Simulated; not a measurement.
**CH2N (quartet): wB97M-V, B2PLYP over vertical spin and charge gaps, def2-QZVPP**

Aim: run CH2N (quartet) with these functionals over vertical spin and charge gaps, and hold them against the top wave-function level at the same points.

Program: an electronic-structure code, Gaussian basis. Level of theory: def2-QZVPP, all electrons in the functionals, frozen cores in the correlation of double hybrids and RPA. These are calculated values, not measurements.

Plan: wB97M-V, B2PLYP, at charge 0, quartet; charge 0, doublet; charge 0, sextet; charge 1, triplet; charge 1, quintet.

## (1) The system

The geometry is a PBE0/def2-TZVP stationary point (not a proven minimum).

4 atoms, charge 0, spin multiplicity 4.

Atoms are counted from 1 here; the program's logs count them from 0.

Bond lengths: N1–C2 1.365 Å, N1–H3 1.004 Å, N1–H4 1.004 Å. Angles: C2–N1–H3 120.7°, C2–N1–H4 120.7°, H3–N1–H4 118.6°.

No dispersion term is added; wB97M-V holds VV10 nonlocal correlation.

The geometry shown and the zero of energy belong to the point charge 0, quartet. The yardstick, UCCSD(T), and other wave-function levels (R restricted, U unrestricted, valence and pair active spaces) come from earlier runs.

## (2) wB97M-V, charge 0, quartet

Contents of in.yaml:

```yaml
crystal:
  periodic: [false, false, false]
  atoms:
    - {symbol: N, position_ang: [0.000000, 0.000000, 0.548062]}
    - {symbol: C, position_ang: [0.000000, 0.000000, -0.817088]}
    - {symbol: H, position_ang: [0.000000, 0.863263, 1.060214]}
    - {symbol: H, position_ang: [0.000000, -0.863263, 1.060214]}
basis:
  gaussian: {orbitals: "def2-QZVPP.json"}
magnetization: {spin_polarized: true, initial_magnetization: 3}
hamiltonian: {xc: {name: wB97M-V}}
output: {orbitals: {seedname: orbitals}}
```

Command:

```
> dft run in.yaml --threads 1 --pin off --events-out ev --progress --plain --max-ram 2393MiB
```

Standard output:

```text
Functional definition: wB97M-V
  name "wB97M-V"
  cite "Mardirossian & Head-Gordon, J. Chem. Phys. 144, 214110 (2016) doi:10.1063/1.4952647"
  cite "Becke, J. Chem. Phys. 107, 8554 (1997) doi:10.1063/1.475007"
  cite "Vydrov & Van Voorhis, J. Chem. Phys. 133, 244103 (2010) doi:10.1063/1.3521275"
  # Of w^i u^j: cxij and so on, Table III.
  parameter omega = 0.3/bohr
  parameter cx = 0.15
  parameter cx01 = 1.007
  parameter cx10 = 0.259
  parameter css00 = 0.443
  parameter css04 = -1.437
  parameter css10 = -4.535
  parameter css20 = -3.390
  parameter css43 = 4.278
  parameter cos00 = 1.000
  parameter cos10 = 1.358
  parameter cos20 = 2.924
  parameter cos21 = -8.812
  parameter cos60 = -1.390
  parameter cos61 = 9.142
  parameter b = 6.0
  parameter c = 0.01
  gx(w, u) = 1 - cx + cx01*u + cx10*w
  gss(w, u) = css00 + css04*u^4 + css10*w + css20*w^2 + css43*w^4*u^3
  gos(w, u) = cos00 + cos10*w + (cos20 + cos21*u)*w^2 + (cos60 + cos61*u)*w^6
  exchange = spin_sum(e_x_unif_sr(omega)*gx(b97_w, b97_u_x)) + cx*exact_x_sr(omega) + exact_x_lr(omega)
  correlation = spin_sum(e_c_pw_mod_same_spin*gss(b97_w, b97_u_same))
      + integral(e_c_pw_mod_opposite_spin*gos(b97_w_opposite, b97_u_opposite)) + vv10(b, c)
470 factors; their error is unknown
130 factors; integrals over basis functions are off by at most 1.6e-5 eV
mean field evaluation 1: about -2549.5866 eV, gradient 2.5e1 eV
mean field evaluation 2: about -2550.4157 eV, gradient 2.2e1 eV
mean field evaluation 4: about -2552.1852 eV, gradient 1.1e0 eV
mean field evaluation 8: about -2552.2066 eV, gradient 2.1e-2 eV
mean field evaluation 16: about -2552.2066 eV, gradient 9.0e-6 eV
mean field -2552.20656762 eV, -93.7918614124 hartree, gradient 9.0e-6 eV, S^2 3.753708; 0 other end points of the search recorded, 0 dependent functions left out
reference -2552.20660387 eV, -93.7918627444 hartree; 9, 6 occupied and 165, 168 virtual orbitals, 470 factors
Total energy: -2552.20660387 eV, -93.7918627444 hartree
```

Wall time 8.5 s (1 thread of Arm Neoverse V1, shared host); peak memory 0.3 GiB.

From the report: ⟨S²⟩ of the determinant 3.754 (pure quartet: 3.75).

## (3) wB97M-V, charge 0, doublet

Edit in.yaml of step 2 so:

```diff
@@ -9,3 +9,3 @@
   gaussian: {orbitals: "def2-QZVPP.json"}
-magnetization: {spin_polarized: true, initial_magnetization: 3}
+magnetization: {spin_polarized: true, initial_magnetization: 1}
 hamiltonian: {xc: {name: wB97M-V}}
```

Launched as before.

Standard output:

```text
Functional definition: wB97M-V
  name "wB97M-V"
  cite "Mardirossian & Head-Gordon, J. Chem. Phys. 144, 214110 (2016) doi:10.1063/1.4952647"
  cite "Becke, J. Chem. Phys. 107, 8554 (1997) doi:10.1063/1.475007"
  cite "Vydrov & Van Voorhis, J. Chem. Phys. 133, 244103 (2010) doi:10.1063/1.3521275"
  # Of w^i u^j: cxij and so on, Table III.
  parameter omega = 0.3/bohr
  parameter cx = 0.15
  parameter cx01 = 1.007
  parameter cx10 = 0.259
  parameter css00 = 0.443
  parameter css04 = -1.437
  parameter css10 = -4.535
  parameter css20 = -3.390
  parameter css43 = 4.278
  parameter cos00 = 1.000
  parameter cos10 = 1.358
  parameter cos20 = 2.924
  parameter cos21 = -8.812
  parameter cos60 = -1.390
  parameter cos61 = 9.142
  parameter b = 6.0
  parameter c = 0.01
  gx(w, u) = 1 - cx + cx01*u + cx10*w
  gss(w, u) = css00 + css04*u^4 + css10*w + css20*w^2 + css43*w^4*u^3
  gos(w, u) = cos00 + cos10*w + (cos20 + cos21*u)*w^2 + (cos60 + cos61*u)*w^6
  exchange = spin_sum(e_x_unif_sr(omega)*gx(b97_w, b97_u_x)) + cx*exact_x_sr(omega) + exact_x_lr(omega)
  correlation = spin_sum(e_c_pw_mod_same_spin*gss(b97_w, b97_u_same))
      + integral(e_c_pw_mod_opposite_spin*gos(b97_w_opposite, b97_u_opposite)) + vv10(b, c)
470 factors; their error is unknown
130 factors; integrals over basis functions are off by at most 1.6e-5 eV
mean field evaluation 1: about -2553.6836 eV, gradient 2.5e1 eV
mean field evaluation 2: about -2554.2071 eV, gradient 2.3e1 eV
mean field evaluation 4: about -2556.0483 eV, gradient 8.0e-1 eV
mean field evaluation 8: about -2556.0553 eV, gradient 1.5e-1 eV
mean field evaluation 16: about -2556.0556 eV, gradient 1.9e-5 eV
mean field -2556.05562614 eV, -93.9333117038 hartree, gradient 1.9e-5 eV, S^2 0.755291; 0 other end points of the search recorded, 0 dependent functions left out
reference -2556.05566412 eV, -93.9333130997 hartree; 8, 7 occupied and 166, 167 virtual orbitals, 470 factors
Total energy: -2556.05566412 eV, -93.9333130997 hartree
```

Wall time 8.5 s (1 thread of Arm Neoverse V1, shared host); peak memory 0.3 GiB.

From the report: ⟨S²⟩ of the determinant 0.755 (pure doublet: 0.75).

From charge 0, quartet: -371.4 kJ/mol.

## (4) wB97M-V, charge 0, sextet

Edit in.yaml of step 3 so:

```diff
@@ -9,3 +9,3 @@
   gaussian: {orbitals: "def2-QZVPP.json"}
-magnetization: {spin_polarized: true, initial_magnetization: 1}
+magnetization: {spin_polarized: true, initial_magnetization: 5}
 hamiltonian: {xc: {name: wB97M-V}}
```

The command is unchanged.

Standard output:

```text
Functional definition: wB97M-V
  name "wB97M-V"
  cite "Mardirossian & Head-Gordon, J. Chem. Phys. 144, 214110 (2016) doi:10.1063/1.4952647"
  cite "Becke, J. Chem. Phys. 107, 8554 (1997) doi:10.1063/1.475007"
  cite "Vydrov & Van Voorhis, J. Chem. Phys. 133, 244103 (2010) doi:10.1063/1.3521275"
  # Of w^i u^j: cxij and so on, Table III.
  parameter omega = 0.3/bohr
  parameter cx = 0.15
  parameter cx01 = 1.007
  parameter cx10 = 0.259
  parameter css00 = 0.443
  parameter css04 = -1.437
  parameter css10 = -4.535
  parameter css20 = -3.390
  parameter css43 = 4.278
  parameter cos00 = 1.000
  parameter cos10 = 1.358
  parameter cos20 = 2.924
  parameter cos21 = -8.812
  parameter cos60 = -1.390
  parameter cos61 = 9.142
  parameter b = 6.0
  parameter c = 0.01
  gx(w, u) = 1 - cx + cx01*u + cx10*w
  gss(w, u) = css00 + css04*u^4 + css10*w + css20*w^2 + css43*w^4*u^3
  gos(w, u) = cos00 + cos10*w + (cos20 + cos21*u)*w^2 + (cos60 + cos61*u)*w^6
  exchange = spin_sum(e_x_unif_sr(omega)*gx(b97_w, b97_u_x)) + cx*exact_x_sr(omega) + exact_x_lr(omega)
  correlation = spin_sum(e_c_pw_mod_same_spin*gss(b97_w, b97_u_same))
      + integral(e_c_pw_mod_opposite_spin*gos(b97_w_opposite, b97_u_opposite)) + vv10(b, c)
470 factors; their error is unknown
130 factors; integrals over basis functions are off by at most 1.6e-5 eV
mean field evaluation 1: about -2543.4672 eV, gradient 1.4e1 eV
mean field evaluation 2: about -2544.3714 eV, gradient 7.7e0 eV
mean field evaluation 4: about -2544.7120 eV, gradient 6.8e-1 eV
mean field evaluation 8: about -2544.7272 eV, gradient 1.4e-1 eV
mean field evaluation 16: about -2544.7273 eV, gradient 4.3e-5 eV
mean field -2544.72726928 eV, -93.5170022681 hartree, gradient 4.4e-5 eV, S^2 8.752308; 0 other end points of the search recorded, 0 dependent functions left out
reference -2544.72730232 eV, -93.5170034821 hartree; 10, 5 occupied and 164, 169 virtual orbitals, 470 factors
Total energy: -2544.72730232 eV, -93.5170034821 hartree
```

Run time: 9 s. Hardware: 1 thread of Arm Neoverse V1, shared host; peak memory 0.3 GiB.

From the report: ⟨S²⟩ of the determinant 8.752 (pure sextet: 8.75).

From charge 0, quartet: +721.6 kJ/mol.

## (5) wB97M-V, charge 1, triplet

Edit in.yaml of step 4 so:

```diff
@@ -9,3 +9,4 @@
   gaussian: {orbitals: "def2-QZVPP.json"}
-magnetization: {spin_polarized: true, initial_magnetization: 5}
+total_charge: 1
+magnetization: {spin_polarized: true, initial_magnetization: 2}
 hamiltonian: {xc: {name: wB97M-V}}
```

Same command.

Standard output:

```text
Functional definition: wB97M-V
  name "wB97M-V"
  cite "Mardirossian & Head-Gordon, J. Chem. Phys. 144, 214110 (2016) doi:10.1063/1.4952647"
  cite "Becke, J. Chem. Phys. 107, 8554 (1997) doi:10.1063/1.475007"
  cite "Vydrov & Van Voorhis, J. Chem. Phys. 133, 244103 (2010) doi:10.1063/1.3521275"
  # Of w^i u^j: cxij and so on, Table III.
  parameter omega = 0.3/bohr
  parameter cx = 0.15
  parameter cx01 = 1.007
  parameter cx10 = 0.259
  parameter css00 = 0.443
  parameter css04 = -1.437
  parameter css10 = -4.535
  parameter css20 = -3.390
  parameter css43 = 4.278
  parameter cos00 = 1.000
  parameter cos10 = 1.358
  parameter cos20 = 2.924
  parameter cos21 = -8.812
  parameter cos60 = -1.390
  parameter cos61 = 9.142
  parameter b = 6.0
  parameter c = 0.01
  gx(w, u) = 1 - cx + cx01*u + cx10*w
  gss(w, u) = css00 + css04*u^4 + css10*w + css20*w^2 + css43*w^4*u^3
  gos(w, u) = cos00 + cos10*w + (cos20 + cos21*u)*w^2 + (cos60 + cos61*u)*w^6
  exchange = spin_sum(e_x_unif_sr(omega)*gx(b97_w, b97_u_x)) + cx*exact_x_sr(omega) + exact_x_lr(omega)
  correlation = spin_sum(e_c_pw_mod_same_spin*gss(b97_w, b97_u_same))
      + integral(e_c_pw_mod_opposite_spin*gos(b97_w_opposite, b97_u_opposite)) + vv10(b, c)
470 factors; their error is unknown
130 factors; integrals over basis functions are off by at most 1.6e-5 eV
mean field evaluation 1: about -2535.8831 eV, gradient 5.0e1 eV
mean field evaluation 2: about -2530.0646 eV, gradient 6.0e1 eV
mean field evaluation 4: about -2544.8351 eV, gradient 1.6e0 eV
mean field evaluation 8: about -2544.8858 eV, gradient 2.0e-1 eV
mean field evaluation 16: about -2544.8875 eV, gradient 2.2e-4 eV
mean field -2544.88751764 eV, -93.5228912867 hartree, gradient 3.5e-5 eV, S^2 2.047900; 0 other end points of the search recorded, 0 dependent functions left out
reference -2544.88755237 eV, -93.5228925627 hartree; 8, 6 occupied and 166, 168 virtual orbitals, 470 factors
Total energy: -2544.88755237 eV, -93.5228925627 hartree
```

It took 8.5 s on 1 thread of Arm Neoverse V1, shared host; peak memory 0.3 GiB.

From the report: ⟨S²⟩ of the determinant 2.048 (pure triplet: 2.00).

From charge 0, quartet: +706.2 kJ/mol.

## (6) wB97M-V, charge 1, quintet

Edit in.yaml of step 5 so:

```diff
@@ -10,3 +10,3 @@
 total_charge: 1
-magnetization: {spin_polarized: true, initial_magnetization: 2}
+magnetization: {spin_polarized: true, initial_magnetization: 4}
 hamiltonian: {xc: {name: wB97M-V}}
```

The command is unchanged.

Standard output:

```text
Functional definition: wB97M-V
  name "wB97M-V"
  cite "Mardirossian & Head-Gordon, J. Chem. Phys. 144, 214110 (2016) doi:10.1063/1.4952647"
  cite "Becke, J. Chem. Phys. 107, 8554 (1997) doi:10.1063/1.475007"
  cite "Vydrov & Van Voorhis, J. Chem. Phys. 133, 244103 (2010) doi:10.1063/1.3521275"
  # Of w^i u^j: cxij and so on, Table III.
  parameter omega = 0.3/bohr
  parameter cx = 0.15
  parameter cx01 = 1.007
  parameter cx10 = 0.259
  parameter css00 = 0.443
  parameter css04 = -1.437
  parameter css10 = -4.535
  parameter css20 = -3.390
  parameter css43 = 4.278
  parameter cos00 = 1.000
  parameter cos10 = 1.358
  parameter cos20 = 2.924
  parameter cos21 = -8.812
  parameter cos60 = -1.390
  parameter cos61 = 9.142
  parameter b = 6.0
  parameter c = 0.01
  gx(w, u) = 1 - cx + cx01*u + cx10*w
  gss(w, u) = css00 + css04*u^4 + css10*w + css20*w^2 + css43*w^4*u^3
  gos(w, u) = cos00 + cos10*w + (cos20 + cos21*u)*w^2 + (cos60 + cos61*u)*w^6
  exchange = spin_sum(e_x_unif_sr(omega)*gx(b97_w, b97_u_x)) + cx*exact_x_sr(omega) + exact_x_lr(omega)
  correlation = spin_sum(e_c_pw_mod_same_spin*gss(b97_w, b97_u_same))
      + integral(e_c_pw_mod_opposite_spin*gos(b97_w_opposite, b97_u_opposite)) + vv10(b, c)
470 factors; their error is unknown
130 factors; integrals over basis functions are off by at most 1.6e-5 eV
mean field evaluation 1: about -2537.3126 eV, gradient 3.0e1 eV
mean field evaluation 2: about -2539.4573 eV, gradient 1.9e1 eV
mean field evaluation 4: about -2540.7380 eV, gradient 7.1e-1 eV
mean field evaluation 8: about -2540.7464 eV, gradient 1.4e-1 eV
mean field evaluation 16: about -2540.7464 eV, gradient 2.2e-5 eV
mean field -2540.74642452 eV, -93.3707089213 hartree, gradient 2.2e-5 eV, S^2 6.002770; 0 other end points of the search recorded, 0 dependent functions left out
reference -2540.74645992 eV, -93.3707102224 hartree; 9, 5 occupied and 165, 169 virtual orbitals, 470 factors
Total energy: -2540.74645992 eV, -93.3707102224 hartree
```

Wall time 7.5 s (1 thread of Arm Neoverse V1, shared host); peak memory 0.3 GiB.

From the report: ⟨S²⟩ of the determinant 6.003 (pure quintet: 6.00).

From charge 0, quartet: +1105.7 kJ/mol.

(Part 1 of 2 ends here.)
